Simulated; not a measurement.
# The cluster AlH₃O₃: one molecule under many settings

Aim: run the cluster AlH₃O₃ under a spread of inputs, and see what each costs and gives.

Method: the settings change from run to run; program: unnamed code, Gaussian basis.

1 further run of the same task is left out (set aside as unsound or not needed). Runs told in other sessions of the task aren't counted.

### 1 The relaxed structure

An earlier PBE0-D4 in a triple-zeta def2 set relaxation fixed the geometry.

7 atoms, charge 0, spin multiplicity 1.

Atoms are counted from 1 here; the program's logs count them from 0.

Bond lengths: Al1–O2 1.689 Å, Al1–O3 1.689 Å, Al1–O4 1.689 Å, O2–H6 0.955 Å, O3–H5 0.955 Å, O4–H7 0.955 Å. Angles: O2–Al1–O3 120.0°, O2–Al1–O4 120.0°, O3–Al1–O4 120.0°, Al1–O2–H6 122.7°, Al1–O3–H5 122.7°, Al1–O4–H7 122.7°.

### 2 r2SCANh/6-31G

This run has atoms shaken by 0.03 Å.

in.yaml

```yaml
crystal:
  periodic: [false, false, false]
  atoms:
    - {symbol: Al, position_ang: [-0.026799, -0.003700, 0.001338]}
    - {symbol: O, position_ang: [1.101416, -1.135391, 0.692095]}
    - {symbol: O, position_ang: [-0.553763, 1.329719, 0.871687]}
    - {symbol: O, position_ang: [-0.578489, -0.227862, -1.590211]}
    - {symbol: H, position_ang: [-1.043278, 2.015456, 0.521760]}
    - {symbol: H, position_ang: [1.377833, -1.069051, 1.601537]}
    - {symbol: H, position_ang: [-0.335653, -1.013949, -2.120882]}
basis:
  gaussian: {orbitals: 6-31G}
hamiltonian: {xc: {name: r2SCANh}}
output: {forces: true}
```

Run with:

```console
$ dft run in.yaml --threads 4 --pin off --events-out ev --progress --plain --max-ram 3916MiB
```

What it wrote (excerpt; [...] marks lines left out):

```text
Functional definition: r2SCANh
  name "r2SCANh"
  cite "Bursch, Neugebauer, Ehlert & Grimme, J. Chem. Phys. 156, 134105 (2022) doi:10.1063/5.0086040"
  cite "Furness, Kaplan, Ning, Perdew & Sun, J. Phys. Chem. Lett. 11, 8208 (2020) doi:10.1021/acs.jpclett.0c02405"
  cite "Furness, Kaplan, Ning, Perdew & Sun, J. Phys. Chem. Lett. 11, 9248 (2020) doi:10.1021/acs.jpclett.0c03077"
  parent r2scan
[...]
461 factors; integrals over basis functions are off by at most 3.1e-4 eV
[...]
mean field -12783.58727173 eV, -469.7881672092 hartree, gradient 2.7e-5 eV, S^2 0.000000; 0 other end points of the search recorded, 0 dependent functions left out
[...]
reference -12783.58728539 eV, -469.7881677113 hartree; 20, 20 occupied and 26, 26 virtual orbitals, 461 factors
Total energy: -12783.58728539 eV, -469.7881677113 hartree
Atom 0 at    -0.026799    -0.003700     0.001338 Å, force     0.937986    -1.129408     0.226975 eV/Å
Atom 1 at     1.101416    -1.135391     0.692095 Å, force    -0.700334     0.520581    -0.565389 eV/Å
Atom 2 at    -0.553763     1.329719     0.871687 Å, force     1.227296    -1.447190     1.225518 eV/Å
Atom 3 at    -0.578489    -0.227862    -1.590211 Å, force     0.230002    -1.053745    -0.859549 eV/Å
Atom 4 at    -1.043278     2.015456     0.521760 Å, force    -1.783741     2.667567    -0.709496 eV/Å
Atom 5 at     1.377833    -1.069051     1.601537 Å, force     0.461501    -0.246552     0.652727 eV/Å
Atom 6 at    -0.335653    -1.013949    -2.120882 Å, force    -0.372710     0.688747     0.029214 eV/Å
Dipole moment:    -0.023277     0.010784     0.014282 e Å
```

Wall time 1.1 s (4 threads of Arm Neoverse V2, shared host).

Largest force 3.286 eV/Å, dipole 0.14 D.

### 3 PBEsol/cc-pVTZ-DK

Set apart from the defaults: coordinates scaled by 0.96, the search for lower states set to off.

in.yaml

```yaml
crystal:
  periodic: [false, false, false]
  atoms:
    - {symbol: Al, position_ang: [0.000480, 0.000486, -0.000384]}
    - {symbol: O, position_ang: [1.004450, -1.082941, 0.667981]}
    - {symbol: O, position_ang: [-0.478602, 1.294519, 0.850665]}
    - {symbol: O, position_ang: [-0.523766, -0.210157, -1.520035]}
    - {symbol: H, position_ang: [-1.046716, 1.929150, 0.510423]}
    - {symbol: H, position_ang: [1.321888, -1.001635, 1.524670]}
    - {symbol: H, position_ang: [-0.277736, -0.929412, -2.033329]}
basis:
  gaussian: {orbitals: cc-pVTZ-DK}
hamiltonian: {xc: {name: PBEsol}}
scf: {lower_state_search: off}
output: {forces: true}
```

Launched as before.

What it wrote (excerpt; [...] marks lines left out):

```text
Functional definition: PBEsol
  name "PBEsol"
  cite "Perdew et al., Phys. Rev. Lett. 100, 136406 (2008) doi:10.1103/PhysRevLett.100.136406"
  cite "Perdew, Burke & Ernzerhof, Phys. Rev. Lett. 77, 3865 (1996) doi:10.1103/PhysRevLett.77.3865"
  parent pbesol
[...]
951 factors; their error is unknown
[...]
mean field -12766.07861079 eV, -469.1447357877 hartree, gradient 4.3e-6 eV, S^2 0.000000; 0 other end points of the search recorded, 0 dependent functions left out
[...]
reference -12766.07865560 eV, -469.1447374345 hartree; 20, 20 occupied and 146, 146 virtual orbitals, 951 factors
Total energy: -12766.07865560 eV, -469.1447374345 hartree
Relativity: scalar
Atom 0 at     0.000480     0.000486    -0.000384 Å, force     0.000240     0.000221    -0.000826 eV/Å
Atom 1 at     1.004450    -1.082941     0.667981 Å, force     0.698722    -2.012889    -1.448278 eV/Å
Atom 2 at    -0.478602     1.294519     0.850665 Å, force     0.901354     0.233009     2.401853 eV/Å
Atom 3 at    -0.523766    -0.210157    -1.520035 Å, force    -1.587327     1.788136    -0.961375 eV/Å
Atom 4 at    -1.046716     1.929150     0.510423 Å, force    -1.816225     2.124773    -0.945944 eV/Å
Atom 5 at     1.321888    -1.001635     1.524670 Å, force     1.108084     0.115946     2.732473 eV/Å
Atom 6 at    -0.277736    -0.929412    -2.033329 Å, force     0.695151    -2.249196    -1.777904 eV/Å
Dipole moment:    -0.001606    -0.000858     0.001076 e Å
Checks for a lower state left out: stability, starts, cluster_reference, orbital_swaps, neighbouring_geometries, increment
```

It took 0.85 s on 4 threads of Arm Neoverse V2, shared host.

Largest force 2.951 eV/Å, dipole 0.01 D.

### 4 B97M-V/def2-TZVP

in.yaml

```yaml
crystal:
  periodic: [false, false, false]
  atoms:
    - {symbol: Al, position_ang: [0.000501, 0.000506, -0.000400]}
    - {symbol: O, position_ang: [1.046303, -1.128064, 0.695814]}
    - {symbol: O, position_ang: [-0.498544, 1.348457, 0.886109]}
    - {symbol: O, position_ang: [-0.545590, -0.218913, -1.583370]}
    - {symbol: H, position_ang: [-1.090329, 2.009531, 0.531690]}
    - {symbol: H, position_ang: [1.376967, -1.043370, 1.588198]}
    - {symbol: H, position_ang: [-0.289308, -0.968138, -2.118051]}
basis:
  gaussian: {orbitals: def2-TZVP}
hamiltonian: {xc: {name: B97M-V}}
scf: {omitted_lower_state_checks: [starts]}
output: {forces: true}
```

Same command.

What it wrote (excerpt; [...] marks lines left out):

```text
Functional definition: B97M-V
  name "B97M-V"
  cite "Mardirossian & Head-Gordon, J. Chem. Phys. 142, 074111 (2015) doi:10.1063/1.4907719"
  cite "Becke, J. Chem. Phys. 107, 8554 (1997) doi:10.1063/1.475007"
  cite "Vydrov & Van Voorhis, J. Chem. Phys. 133, 244103 (2010) doi:10.1063/1.3521275"
  # Of w^i u^j: cxij and so on, Table III.
[...]
  gx(w, u) = cx00 + cx01*u + cx02*u^2 + (cx10 + cx11*u)*w
  gss(w, u) = css00 + css02*u^2 + css10*w + (css32*w^3 + css42*w^4)*u^2
  gos(w, u) = cos00 + cos01*u + cos03*u^3 + cos10*w + cos32*w^3*u^2
[...]
      + integral(e_c_pw_mod_opposite_spin*gos(b97_w_opposite, b97_u_opposite)) + vv10(b, c)
[...]
844 factors; their error is unknown
[...]
mean field -12791.11548480 eV, -470.0648239367 hartree, gradient 1.9e-5 eV, S^2 0.000000; 0 other end points of the search recorded, 0 dependent functions left out
[...]
reference -12791.11554389 eV, -470.0648261084 hartree; 20, 20 occupied and 128, 128 virtual orbitals, 844 factors
Total energy: -12791.11554389 eV, -470.0648261084 hartree
Atom 0 at     0.000501     0.000506    -0.000400 Å, force     0.000526     0.000029    -0.000424 eV/Å
Atom 1 at     1.046303    -1.128064     0.695814 Å, force    -0.043349     0.075193     0.017546 eV/Å
Atom 2 at    -0.498544     1.348457     0.886109 Å, force    -0.009649    -0.038949    -0.077663 eV/Å
Atom 3 at    -0.545590    -0.218913    -1.583370 Å, force     0.050670    -0.038085     0.062417 eV/Å
Atom 4 at    -1.090329     2.009531     0.531690 Å, force     0.066075    -0.091714     0.010600 eV/Å
Atom 5 at     1.376967    -1.043370     1.588198 Å, force    -0.054013     0.019238    -0.097783 eV/Å
Atom 6 at    -0.289308    -0.968138    -2.118051 Å, force    -0.010262     0.074288     0.085307 eV/Å
Dipole moment:    -0.001728    -0.000918     0.001130 e Å
Checks for a lower state left out: starts
```

Run time: 3.1 s. Hardware: 4 threads of Arm Neoverse V2, shared host.

Largest force 0.114 eV/Å, dipole 0.01 D.

### 5 B3LYP5/def2-SVPD

This run has charge +1, multiplicity 2, restricted open-shell orbitals, density fitting with def2-universal-jkfit.

Changes to in.yaml since step 4:

```diff
@@ -11,4 +11,6 @@
 basis:
-  gaussian: {orbitals: def2-TZVP}
-hamiltonian: {xc: {name: B97M-V}}
+  gaussian: {orbitals: def2-SVPD, fitting: {mean_field: def2-universal-jkfit}}
+total_charge: 1
+magnetization: {spin_polarized: false, initial_magnetization: 1}
+hamiltonian: {xc: {name: B3LYP5}}
 scf: {omitted_lower_state_checks: [starts]}
```

Launched as before.

What it wrote (excerpt; [...] marks lines left out):

```text
Functional definition: B3LYP5
  name "B3LYP5"
  cite "Stephens, Devlin, Chabalowski & Frisch, J. Phys. Chem. 98, 11623 (1994) doi:10.1021/j100096a001"
  cite "Becke, Phys. Rev. A 38, 3098 (1988) doi:10.1103/PhysRevA.38.3098"
  cite "Lee, Yang & Parr, Phys. Rev. B 37, 785 (1988) doi:10.1103/PhysRevB.37.785"
  cite "Vosko, Wilk & Nusair, Can. J. Phys. 58, 1200 (1980) doi:10.1139/p80-159"
[...]
413 factors; integrals over basis functions are off by at most 1.8e-1 eV
[...]
mean field -12770.50005684 eV, -469.3072209329 hartree, gradient 9.0e-6 eV, S^2 0.750000; 0 other end points of the search recorded, 0 dependent functions left out
[...]
reference -12770.50031607 eV, -469.3072304594 hartree; 20, 19 occupied and 97, 98 virtual orbitals, 413 factors
Total energy: -12770.50031607 eV, -469.3072304594 hartree
Atom 0 at     0.000501     0.000506    -0.000400 Å, force    -0.516526     0.547861    -0.366516 eV/Å
Atom 1 at     1.046303    -1.128064     0.695814 Å, force     0.381661    -0.702664    -0.178759 eV/Å
Atom 2 at    -0.498544     1.348457     0.886109 Å, force     0.265116     0.086050     0.736770 eV/Å
Atom 3 at    -0.545590    -0.218913    -1.583370 Å, force    -0.192399     0.041646    -0.381920 eV/Å
Atom 4 at    -1.090329     2.009531     0.531690 Å, force    -0.542654     0.791070    -0.047755 eV/Å
Atom 5 at     1.376967    -1.043370     1.588198 Å, force     0.558220    -0.184326     1.000859 eV/Å
Atom 6 at    -0.289308    -0.968138    -2.118051 Å, force     0.046582    -0.579636    -0.762679 eV/Å
Dipole moment:     0.092757    -0.097691     0.072285 e Å
Checks for a lower state left out: starts
```

Run time: 2.4 s. Hardware: 4 threads of Arm Neoverse V2, shared host.

Largest force 1.161 eV/Å.

### 6 The runs in one table

```
            level  charge  multiplicity  geometry  functions  energy (eV)    time
    r2SCANh/6-31G       0             1    shaken         46   -12783.587   1.1 s
PBEsol/cc-pVTZ-DK       0             1    scaled        166   -12766.079  0.85 s
 B97M-V/def2-TZVP       0             1   relaxed        148   -12791.116   3.1 s
 B3LYP5/def2-SVPD       1             2   relaxed        117   -12770.500   2.4 s
```

### 7 Outcome

| quantity | value |
| --- | --- |
| runs | 4 |
| quickest | PBEsol/cc-pVTZ-DK, 0.85 s |
| slowest | B97M-V/def2-TZVP, 3.1 s |

In words: The runs differ in state or geometry as well as level, so their energies can't be set against each other. B97M-V/def2-TZVP took 4 times as long as PBEsol/cc-pVTZ-DK. The jobs differ in tasks and options as well as level. At the PBE0-D4/def2-TZVP geometry and in the same state, the sound runs without point charges leave forces up to 0.11 eV/Å (B97M-V/def2-TZVP), against 3.3 eV/Å where the atoms were moved.
